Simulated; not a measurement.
**The cluster ZnO2− (doublet): single points with varied inputs**

Aim: run the cluster ZnO2− (doublet) under a spread of inputs, and see what each costs and gives.

Method: the settings change from run to run; program: unnamed code, Gaussian basis.

## Step 1: The molecule

The geometry comes from an earlier relaxation with PBE0-D4 in a triple-zeta def2 set; it is a stationary point.

3 atoms, charge -1, spin multiplicity 2.

Atoms are counted from 1 here; the program's logs count them from 0.

Bond lengths: Zn1–O2 1.740 Å, Zn1–O3 1.740 Å. Angles: O2–Zn1–O3 180.0°.

## Step 2: PBE0/def2-TZVPP

Set apart from the defaults: atoms shaken by 0.03 Å.

File in.yaml:

```yaml
crystal:
  periodic: [false, false, false]
  atoms:
    - {symbol: Zn, position_ang: [0.006650, -0.036852, -0.006964]}
    - {symbol: O, position_ang: [0.037175, 1.398943, -1.057633]}
    - {symbol: O, position_ang: [0.052460, -1.337819, 1.095438]}
basis:
  gaussian: {orbitals: def2-TZVPP}
total_charge: -1
magnetization: {spin_polarized: true, initial_magnetization: 1}
hamiltonian: {xc: {name: PBE0}}
scf: {omitted_lower_state_checks: [starts]}
output: {forces: true}
```

The run is started by

```
$ dft run in.yaml --threads 4 --pin off --events-out ev --progress --plain --max-ram 3916MiB
```

What it wrote:

```text
Functional definition: PBE0
  name "PBE0"
  cite "Adamo & Barone, J. Chem. Phys. 110, 6158 (1999) doi:10.1063/1.478522"
  cite "Perdew, Burke & Ernzerhof, Phys. Rev. Lett. 77, 3865 (1996) doi:10.1103/PhysRevLett.77.3865"
  parent pbe
  parameter a = 0.25
  parameter kappa = 0.804
  parameter beta = 0.06672455060314922
  exchange = (1 - a)*pbe_x(kappa = kappa, mu = beta*pi^2/3) + a*exact_x
  correlation = pbe_c(beta = beta)
these checks for a lower state are left out or cut short: starts
886 factors; their error is unknown
mean field evaluation 1: about -52499.3104 eV, gradient 4.3e1 eV
mean field evaluation 2: about -52488.6275 eV, gradient 9.5e1 eV
mean field evaluation 4: about -52501.8468 eV, gradient 1.7e1 eV
mean field evaluation 8: about -52502.9560 eV, gradient 3.0e-1 eV
mean field evaluation 16: about -52503.0477 eV, gradient 1.2e-3 eV
mean field evaluation 32: about -52503.0286 eV, gradient 1.6e0 eV
mean field -52503.04766214 eV, -1929.4514137398 hartree, gradient 2.0e-10 eV, S^2 0.805369; 0 other end points of the search recorded, 0 dependent functions left out
the calculation of the forces begins
reference -52503.04769267 eV, -1929.4514148616 hartree; 24, 23 occupied and 102, 103 virtual orbitals, 886 factors
Total energy: -52503.04769267 eV, -1929.4514148616 hartree
Atom 0 at     0.006650    -0.036852    -0.006964 Å, force     0.097526     0.960169    -0.544765 eV/Å
Atom 1 at     0.037175     1.398943    -1.057633 Å, force    -0.059581    -0.510563     0.273867 eV/Å
Atom 2 at     0.052460    -1.337819     1.095438 Å, force    -0.037945    -0.449606     0.270898 eV/Å
Dipole moment:    -0.036496     0.067028    -0.126675 e Å
Checks for a lower state left out: starts
```

It took 7.5 s on 4 threads of Arm Neoverse V2, shared host.

Largest force 1.108 eV/Å, ⟨S²⟩ 0.805.

## Step 3: CCSD/aug-cc-pVDZ

This run has atoms shaken by 0.15 Å, correlated electrons set to outside_noble_gas.

File in.yaml:

```yaml
crystal:
  periodic: [false, false, false]
  atoms:
    - {symbol: Zn, position_ang: [0.070536, 0.261258, 0.387034]}
    - {symbol: O, position_ang: [-0.004961, 1.367907, -1.073824]}
    - {symbol: O, position_ang: [-0.097167, -1.355444, 1.132348]}
basis:
  gaussian: {orbitals: aug-cc-pVDZ}
total_charge: -1
magnetization: {spin_polarized: true, initial_magnetization: 1}
hamiltonian: {xc: {name: HF}}
correlation: {method: ccsd, electrons: outside_noble_gas}
scf: {omitted_lower_state_checks: [starts]}
```

The command is unchanged.

What it wrote, cut to the lines that bear on the results:

```text
Functional definition: HF
  name "HF"
  cite "Fock, Z. Phys. 61, 126 (1930) doi:10.1007/BF01340294"
  parent pbe
[...]
1057 factors; integrals over basis functions are off by at most 6.3e-4 eV
[...]
mean field -52451.02103059 eV, -1927.5394702951 hartree, gradient 2.0e-6 eV, S^2 1.579447; 2 other end points of the search recorded, 0 dependent functions left out
determinant -52451.02103059 eV, -1927.5394702951 hartree, with singles and doubles -52472.94670118 eV, -1928.3452238275 hartree
determinant -52450.42508446 eV, -1927.5175696790 hartree, with singles and doubles -52473.09010544 eV, -1928.3504938370 hartree
determinant -52450.26964181 eV, -1927.5118572668 hartree, with singles and doubles -52472.96497014 eV, -1928.3458951996 hartree
determinant -52451.02103059 eV, -1927.5394702951 hartree, with singles and doubles -52473.09407067 eV, -1928.3506395566 hartree
determinant -52450.42508446 eV, -1927.5175696790 hartree, with singles and doubles -52473.12188354 eV, -1928.3516616606 hartree
determinant -52450.26964181 eV, -1927.5118572668 hartree, with singles and doubles -52473.01054533 eV, -1928.3475700570 hartree
[...]
11 core orbitals not correlated: weight in the atoms' cores, before any rotation towards them, 1.000 or more for the frozen orbitals, at most 0.000 for the correlated occupied ones
reference -52450.42508446 eV, -1927.5175696790 hartree; 13, 12 occupied and 81, 82 virtual orbitals, 1057 factors
second order -24.01823733 eV of doubles, -0.00000000 eV of singles
cycle   1  -22.69679488 eV  change    4.2e-6 eV  update   1.9e-5
WARN: the results are in doubt because among natural orbitals full CI differs from the method by -0.176 eV
Total energy: -52473.12187935 eV, -1928.3516615065 hartree
In doubt: among natural orbitals full CI differs from the method by -0.176 eV
Checks for a lower state left out: starts
```

Wall time 54 s (4 threads of Arm Neoverse V2, shared host); peak memory 0.96 GiB.

⟨S²⟩ 0.761, T1 0.045. The log holds a warning on this run.

## Step 4: PBEsol/aug-cc-pVDZ

File in.yaml:

```yaml
crystal:
  periodic: [false, false, false]
  atoms:
    - {symbol: Zn, position_ang: [-0.000089, -0.000023, -0.000038]}
    - {symbol: O, position_ang: [-0.017351, 1.371890, -1.069506]}
    - {symbol: O, position_ang: [0.017440, -1.371866, 1.069544]}
basis:
  gaussian: {orbitals: aug-cc-pVDZ}
total_charge: -1
magnetization: {spin_polarized: true, initial_magnetization: 1}
hamiltonian: {xc: {name: PBEsol}}
```

The command is unchanged.

What it wrote:

```text
Functional definition: PBEsol
  name "PBEsol"
  cite "Perdew et al., Phys. Rev. Lett. 100, 136406 (2008) doi:10.1103/PhysRevLett.100.136406"
  cite "Perdew, Burke & Ernzerhof, Phys. Rev. Lett. 77, 3865 (1996) doi:10.1103/PhysRevLett.77.3865"
  parent pbesol
  exchange = pbesol_x
  correlation = pbesol_c
931 factors; their error is unknown
mean field evaluation 1: about -52439.6986 eV, gradient 8.4e1 eV
mean field evaluation 2: about -52376.4065 eV, gradient 2.0e2 eV
mean field evaluation 4: about -52446.0595 eV, gradient 4.2e1 eV
mean field evaluation 8: about -52452.8689 eV, gradient 1.6e-1 eV
mean field evaluation 16: about -52452.8573 eV, gradient 6.6e-4 eV
mean field evaluation 32: about -52452.8573 eV, gradient 2.5e-6 eV
mean field evaluation 64: about -52451.8809 eV, gradient 4.7e0 eV
mean field -52452.85725327 eV, -1927.6069502342 hartree, gradient 9.7e-6 eV, S^2 0.762238; 6 other end points of the search recorded, 0 dependent functions left out
reference -52452.85732413 eV, -1927.6069528381 hartree; 24, 23 occupied and 81, 82 virtual orbitals, 931 factors
Total energy: -52452.85732413 eV, -1927.6069528381 hartree
```

Run time: 9 s. Hardware: 4 threads of Arm Neoverse V2, shared host.

⟨S²⟩ 0.762.

## Step 5: revPBE/6-31G

Set apart from the defaults: charge 0, multiplicity 1, unrestricted orbitals, relativity set to scalar.

File in.yaml:

```yaml
crystal:
  periodic: [false, false, false]
  atoms:
    - {symbol: Zn, position_ang: [-0.000089, -0.000023, -0.000038]}
    - {symbol: O, position_ang: [-0.017351, 1.371890, -1.069506]}
    - {symbol: O, position_ang: [0.017440, -1.371866, 1.069544]}
basis:
  gaussian: {orbitals: 6-31G}
magnetization: {spin_polarized: true, initial_magnetization: 0}
hamiltonian: {xc: {name: revPBE}, pseudopotentials: {relativity: scalar}}
scf: {omitted_lower_state_checks: [starts]}
```

Launched as before.

What it wrote, cut to the lines that bear on the results:

```text
Functional definition: revPBE
  name "revPBE"
  cite "Zhang & Yang, Phys. Rev. Lett. 80, 890 (1998) doi:10.1103/PhysRevLett.80.890"
  cite "Perdew, Burke & Ernzerhof, Phys. Rev. Lett. 77, 3865 (1996) doi:10.1103/PhysRevLett.77.3865"
[...]
569 factors; their error is unknown
[...]
mean field -52859.36317741 eV, -1942.5457674065 hartree, gradient 4.9e-6 eV, S^2 1.004007; 3 other end points of the search recorded, 0 dependent functions left out
reference -52859.36323341 eV, -1942.5457694647 hartree; 23, 23 occupied and 24, 24 virtual orbitals, 569 factors
Total energy: -52859.36323341 eV, -1942.5457694647 hartree
Relativity: scalar
Checks for a lower state left out: starts
```

Run time: 7 s. Hardware: 4 threads of Arm Neoverse V2, shared host.

⟨S²⟩ 1.004. The spin excess of 1.00 shows a contaminated determinant.

## Step 6: All runs side by side

| level | charge | multiplicity | geometry | functions | energy (eV) | time |
| --- | --- | --- | --- | --- | --- | --- |
| PBE0/def2-TZVPP | -1 | 2 | shaken | 126 | -52503.048 | 7.5 s |
| CCSD/aug-cc-pVDZ | -1 | 2 | shaken | 105 | -52473.122 | 54 s |
| PBEsol/aug-cc-pVDZ | -1 | 2 | relaxed | 105 | -52452.857 | 9 s |
| revPBE/6-31G | 0 | 1 | relaxed | 47 | -52859.363 | 7 s |

## Step 7: Results

| quantity | value |
| --- | --- |
| runs | 4 |
| quickest | revPBE/6-31G, 7 s |
| slowest | CCSD/aug-cc-pVDZ, 54 s |

In words: The runs differ in state or geometry as well as level, so their energies can't be set against each other. CCSD/aug-cc-pVDZ took 8 times as long as revPBE/6-31G. The jobs differ in tasks and options as well as level.
